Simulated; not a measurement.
**CH₃NSi: one molecule under many settings**

How do the results and run time of CH₃NSi respond when the settings are drawn wide?

The runs use an electronic-structure code, Gaussian basis; the settings change from run to run.

### Step 1. The molecule

The geometry comes from an earlier relaxation with PBE0-D4 in a triple-zeta def2 set; it is a stationary point.

SMILES `N#C[SiH3]`, 6 atoms, charge 0, spin multiplicity 1.

Atoms are counted from 1 here; the program's logs count them from 0.

Bond lengths: N1–C2 1.152 Å, C2–Si3 1.848 Å, Si3–H4 1.479 Å, Si3–H5 1.479 Å, Si3–H6 1.479 Å. Angles: N1–C2–Si3 179.9°, C2–Si3–H4 107.5°, C2–Si3–H5 107.5°, C2–Si3–H6 107.5°, H4–Si3–H5 111.4°, H4–Si3–H6 111.4°, H5–Si3–H6 111.4°.

### Step 2. PBEsol/def2-TZVPP

Set apart from the defaults: charge -1, multiplicity 2, restricted open-shell orbitals, a grid of angular degree 11, the search for lower states set to off.

Input file in.yaml:

```yaml
crystal:
  periodic: [false, false, false]
  atoms:
    - {symbol: N, position_ang: [1.096306, -1.885168, 1.054185]}
    - {symbol: C, position_ang: [0.575969, -0.990760, 0.548729]}
    - {symbol: Si, position_ang: [-0.257320, 0.444212, -0.265378]}
    - {symbol: H, position_ang: [-1.415128, -0.083350, -1.019168]}
    - {symbol: H, position_ang: [0.729295, 1.077901, -1.166582]}
    - {symbol: H, position_ang: [-0.687021, 1.373165, 0.802013]}
basis:
  gaussian: {orbitals: def2-TZVPP, final_grid: {core_spheres: 5, valence_spheres: 4, degree: 11}}
total_charge: -1
magnetization: {spin_polarized: false, initial_magnetization: 1}
hamiltonian: {xc: {name: PBEsol}}
scf: {lower_state_search: off}
```

Launch:

```console
$ dft run in.yaml --threads 4 --pin off --events-out ev --progress --plain --max-ram 10444MiB
```

The program printed:

```text
Functional definition: PBEsol
  name "PBEsol"
  cite "Perdew et al., Phys. Rev. Lett. 100, 136406 (2008) doi:10.1103/PhysRevLett.100.136406"
  cite "Perdew, Burke & Ernzerhof, Phys. Rev. Lett. 77, 3865 (1996) doi:10.1103/PhysRevLett.77.3865"
  parent pbesol
  exchange = pbesol_x
  correlation = pbesol_c
these checks for a lower state are left out or cut short: stability, starts, cluster_reference, orbital_swaps, neighbouring_geometries, increment
800 factors; their error is unknown
mean field evaluation 1: about -10417.7031 eV, gradient 3.2e1 eV
mean field evaluation 2: about -10404.2381 eV, gradient 7.6e1 eV
mean field evaluation 4: about -10420.1324 eV, gradient 9.4e0 eV
mean field evaluation 8: about -10420.3072 eV, gradient 3.3e0 eV
mean field evaluation 16: about -10420.3606 eV, gradient 2.2e-2 eV
mean field -10420.34148872 eV, -382.9404865495 hartree, gradient 3.2e-6 eV, S^2 0.750000; 0 other end points of the search recorded, 0 dependent functions left out
reference -10420.34154501 eV, -382.9404886179 hartree; 16, 15 occupied and 130, 131 virtual orbitals, 800 factors
Total energy: -10420.34154501 eV, -382.9404886179 hartree
Checks for a lower state left out: stability, starts, cluster_reference, orbital_swaps, neighbouring_geometries, increment
```

It took 0.9 s on 4 threads of Arm Neoverse V2, shared host.

### Step 3. revPBE/x2c-TZVPPall

Set apart from the defaults: D3(BJ) dispersion.

Changes to in.yaml since step 2:

```diff
@@ -10,6 +10,3 @@
 basis:
-  gaussian: {orbitals: def2-TZVPP, final_grid: {core_spheres: 5, valence_spheres: 4, degree: 11}}
-total_charge: -1
-magnetization: {spin_polarized: false, initial_magnetization: 1}
-hamiltonian: {xc: {name: PBEsol}}
-scf: {lower_state_search: off}
+  gaussian: {orbitals: x2c-TZVPPall}
+hamiltonian: {xc: {name: revPBE}, dispersion: d3bj}
```

Same command.

The program printed:

```text
Functional definition: revPBE
  name "revPBE"
  cite "Zhang & Yang, Phys. Rev. Lett. 80, 890 (1998) doi:10.1103/PhysRevLett.80.890"
  cite "Perdew, Burke & Ernzerhof, Phys. Rev. Lett. 77, 3865 (1996) doi:10.1103/PhysRevLett.77.3865"
  parameter kappa = 1.245
  parameter beta = 0.06672455060314922
  exchange = pbe_x(kappa = kappa, mu = beta*pi^2/3)
  correlation = pbe_c(beta = beta)
814 factors; their error is unknown
mean field evaluation 1: about -10464.6090 eV, gradient 4.7e1 eV
mean field evaluation 2: about -10446.1076 eV, gradient 9.4e1 eV
mean field evaluation 4: about -10469.4213 eV, gradient 7.9e0 eV
mean field evaluation 8: about -10469.5783 eV, gradient 1.2e-1 eV
mean field evaluation 16: about -10469.5630 eV, gradient 2.7e-5 eV
mean field -10469.56297633 eV, -384.7493428556 hartree, gradient 2.7e-5 eV, S^2 0.000000; 0 other end points of the search recorded, 0 dependent functions left out
reference -10469.56302108 eV, -384.7493444999 hartree; 15, 15 occupied and 131, 131 virtual orbitals, 814 factors
Total energy: -10469.81187778 eV, -384.7584898151 hartree
Relativity: scalar
```

It took 0.65 s on 4 threads of Arm Neoverse V2, shared host.

### Step 4. CAM-B3LYP/6-31++G**

Options: D3(BJ) with three-body dispersion.

Changes to in.yaml since step 3:

```diff
@@ -10,3 +10,4 @@
 basis:
-  gaussian: {orbitals: x2c-TZVPPall}
-hamiltonian: {xc: {name: revPBE}, dispersion: d3bj}
+  gaussian: {orbitals: "6-31++G**"}
+hamiltonian: {xc: {name: CAM-B3LYP}, dispersion: d3bjatm}
+output: {forces: true}
```

Same command.

The program printed:

```text
Functional definition: CAM-B3LYP
  name "CAM-B3LYP"
  cite "Yanai, Tew & Handy, Chem. Phys. Lett. 393, 51 (2004) doi:10.1016/j.cplett.2004.06.011"
  cite "Iikura, Tsuneda, Yanai & Hirao, J. Chem. Phys. 115, 3540 (2001) doi:10.1063/1.1383587"
  cite "Becke, Phys. Rev. A 38, 3098 (1988) doi:10.1103/PhysRevA.38.3098"
  cite "Lee, Yang & Parr, Phys. Rev. B 37, 785 (1988) doi:10.1103/PhysRevB.37.785"
  cite "Vosko, Wilk & Nusair, Can. J. Phys. 58, 1200 (1980) doi:10.1139/p80-159"
  parameter alpha = 0.19
  parameter beta = 0.46
  parameter omega = 0.33/bohr
  parameter ac = 0.81
  # Exact exchange under (alpha + beta erf(omega r))/r, Becke's under what is left of 1/r.
  exchange = (1 - alpha - beta)*b88_x + beta*b88_x_sr(omega) + alpha*exact_x + beta*exact_x_lr(omega)
  correlation = (1 - ac)*vwn5_c + ac*lyp_c
705 factors; integrals over basis functions are off by at most 7.1e-4 eV
231 factors; integrals over basis functions are off by at most 3.1e-5 eV
mean field evaluation 1: about -10448.0250 eV, gradient 3.8e1 eV
mean field evaluation 2: about -10445.5041 eV, gradient 5.2e1 eV
mean field evaluation 4: about -10451.3406 eV, gradient 1.7e0 eV
mean field evaluation 8: about -10451.3490 eV, gradient 5.0e-2 eV
mean field -10451.34905576 eV, -384.0799936204 hartree, gradient 1.7e-5 eV, S^2 0.000000; 0 other end points of the search recorded, 0 dependent functions left out
the calculation of the forces begins
reference -10451.34920476 eV, -384.0799990958 hartree; 15, 15 occupied and 64, 64 virtual orbitals, 705 factors
Total energy: -10451.42852098 eV, -384.0829139132 hartree
Atom 0 at     1.096306    -1.885168     1.054185 Å, force     0.336066    -0.579434     0.329592 eV/Å
Atom 1 at     0.575969    -0.990760     0.548729 Å, force    -0.269005     0.464857    -0.265661 eV/Å
Atom 2 at    -0.257320     0.444212    -0.265378 Å, force    -0.095469     0.164446    -0.093396 eV/Å
Atom 3 at    -1.415128    -0.083350    -1.019168 Å, force     0.058667     0.027952     0.038025 eV/Å
Atom 4 at     0.729295     1.077901    -1.166582 Å, force    -0.051552    -0.031596     0.045894 eV/Å
Atom 5 at    -0.687021     1.373165     0.802013 Å, force     0.021292    -0.046224    -0.054453 eV/Å
Dipole moment:    -0.345029     0.593655    -0.336196 e Å
```

It took 0.7 s on 4 threads of Arm Neoverse V2, shared host.

Largest force 0.747 eV/Å, dipole 3.67 D.

### Step 5. SVWN5/aug-cc-pVDZ

Set apart from the defaults: the search for lower states set to light.

Changes to in.yaml since step 4:

```diff
@@ -10,4 +10,5 @@
 basis:
-  gaussian: {orbitals: "6-31++G**"}
-hamiltonian: {xc: {name: CAM-B3LYP}, dispersion: d3bjatm}
+  gaussian: {orbitals: aug-cc-pVDZ}
+hamiltonian: {xc: {name: SVWN5}}
+scf: {lower_state_search: light}
 output: {forces: true}
```

Launched as before.

The program printed:

```text
Functional definition: SVWN5
  name "SVWN5"
  cite "Dirac, Proc. Camb. Phil. Soc. 26, 376 (1930) doi:10.1017/S0305004100016108"
  cite "Slater, Phys. Rev. 81, 385 (1951) doi:10.1103/PhysRev.81.385"
  cite "Vosko, Wilk & Nusair, Can. J. Phys. 58, 1200 (1980) doi:10.1139/p80-159"
  exchange = slater_x
  correlation = vwn5_c
977 factors; their error is unknown
mean field evaluation 1: about -10393.6970 eV, gradient 4.4e1 eV
mean field evaluation 2: about -10378.2970 eV, gradient 8.7e1 eV
mean field evaluation 4: about -10398.6698 eV, gradient 7.8e0 eV
mean field evaluation 8: about -10398.7835 eV, gradient 1.5e-1 eV
mean field -10398.78358504 eV, -382.1482482015 hartree, gradient 3.5e-5 eV, S^2 0.000000; 0 other end points of the search recorded, 0 dependent functions left out
the calculation of the forces begins
reference -10398.78365096 eV, -382.1482506239 hartree; 15, 15 occupied and 85, 85 virtual orbitals, 977 factors
Total energy: -10398.78365096 eV, -382.1482506239 hartree
Atom 0 at     1.096306    -1.885168     1.054185 Å, force     0.960585    -1.652609     0.935661 eV/Å
Atom 1 at     0.575969    -0.990760     0.548729 Å, force    -0.932015     1.604165    -0.909102 eV/Å
Atom 2 at    -0.257320     0.444212    -0.265378 Å, force     0.121296    -0.208812     0.118386 eV/Å
Atom 3 at    -1.415128    -0.083350    -1.019168 Å, force    -0.313193    -0.154415    -0.202143 eV/Å
Atom 4 at     0.729295     1.077901    -1.166582 Å, force     0.276350     0.164932    -0.242366 eV/Å
Atom 5 at    -0.687021     1.373165     0.802013 Å, force    -0.113023     0.246739     0.299564 eV/Å
Dipole moment:    -0.339632     0.584377    -0.330953 e Å
```

Wall time 0.4 s (4 threads of Arm Neoverse V2, shared host).

Largest force 2.128 eV/Å, dipole 3.61 D.

### Step 6. BLYP/def2-mTZVP

Options: unrestricted orbitals, atoms shaken by 0.08 Å, D3(BJ) with three-body dispersion.

Input file in.yaml:

```yaml
crystal:
  periodic: [false, false, false]
  atoms:
    - {symbol: N, position_ang: [1.029479, -1.989758, 1.110903]}
    - {symbol: C, position_ang: [0.540797, -0.918384, 0.595318]}
    - {symbol: Si, position_ang: [-0.391079, 0.611298, -0.199039]}
    - {symbol: H, position_ang: [-1.411064, -0.104174, -0.890402]}
    - {symbol: H, position_ang: [0.750841, 1.022347, -1.246898]}
    - {symbol: H, position_ang: [-0.682912, 1.422217, 0.795806]}
basis:
  gaussian: {orbitals: def2-mTZVP}
magnetization: {spin_polarized: true, initial_magnetization: 0}
hamiltonian: {xc: {name: BLYP}, dispersion: d3bjatm}
```

Same command.

The program printed:

```text
Functional definition: BLYP
  name "BLYP"
  cite "Becke, Phys. Rev. A 38, 3098 (1988) doi:10.1103/PhysRevA.38.3098"
  cite "Lee, Yang & Parr, Phys. Rev. B 37, 785 (1988) doi:10.1103/PhysRevB.37.785"
  parameter beta = 0.0042
  parameter a = 0.04918
  parameter b = 0.132
  parameter c = 0.2533
  parameter d = 0.349
  exchange = b88_x(beta = beta)
  correlation = lyp_c(a = a, b = b, c = c, d = d)
668 factors; their error is unknown
mean field evaluation 1: about -10446.9138 eV, gradient 3.2e1 eV
mean field evaluation 2: about -10410.3525 eV, gradient 8.4e1 eV
mean field evaluation 4: about -10451.1650 eV, gradient 1.1e1 eV
mean field evaluation 8: about -10451.6554 eV, gradient 5.2e-2 eV
mean field evaluation 16: about -10451.6474 eV, gradient 4.2e-5 eV
mean field -10451.64742344 eV, -384.0909584304 hartree, gradient 4.2e-5 eV, S^2 0.000000; 0 other end points of the search recorded, 0 dependent functions left out
reference -10451.64773500 eV, -384.0909698799 hartree; 15, 15 occupied and 54, 54 virtual orbitals, 668 factors
Total energy: -10451.86218622 eV, -384.0988508168 hartree
```

Run time: 0.5 s. Hardware: 4 threads of Arm Neoverse V2, shared host.

⟨S²⟩ 0.000.

[end of part 1 of 2]
